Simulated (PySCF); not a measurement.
Molecule: SMILES PN, H$_{4}$NP.

Numbering as in the mapped SMILES `[NH2:1][PH2:2]` (H(Xn): hydrogen on atom n).

Spin–spin couplings on one PBE0-D3(BJ)/def2-SVP geometry, PySCF, gas phase, non-relativistic, equivalent pairs averaged; isotopes 31P, 1H; basis pcJ-1.

Reference values (Hz): 1J(P2,H(P2)) = 191.3 (SOPPA(CCSD)/dyall.aae4z+; gas (equilibrium); Rusakov and Rusakova, Molecules 2022, 27, 6145); 2J(P2,H(N1)) = 11.8 (SOPPA(CCSD)/dyall.aae4z+; gas (equilibrium); Rusakov and Rusakova, Molecules 2022, 27, 6145).

Question: How do the couplings (Hz) change with the functional? Times are CPU seconds on shared hosts with different chips, so compare them loosely.

Answer: 
| functional | functions | 1J(P2,H(P2)) | 2J(P2,H(N1)) | mean abs. error | core-s |
| --- | --- | --- | --- | --- | --- |
| HF | 98 | 285.4 | 2.5 | 51.7 | 1.7 |
| LDA | 98 | 131.8 | 19.0 | 33.4 | 2.5 |
| PBE | 98 | 140.3 | 17.9 | 28.5 | 4.1 |
| KT2 | 98 | 180.1 | 19.0 | 9.2 | 4.2 |
| B3LYP | 98 | 180.2 | 17.2 | 8.2 | 2.7 |
| PBE0 | 98 | 167.4 | 14.4 | 13.3 | 4 |
| B97-2 | 98 | 202.2 | 16.4 | 7.7 | 3.9 |
| BHandHLYP | 98 | 217.7 | 13.4 | 14.0 | 4.1 |
| CAM-B3LYP | 98 | 173.4 | 16.1 | 11.1 | 5.2 |

Errors compare magnitudes, without vibrational corrections, and the largest couplings weigh most in the mean. Closest: B97-2; furthest: HF.

Hardware used for the timed runs behind this: one thread of Arm Neoverse V1 (where recorded). Some machines were shared with other jobs.
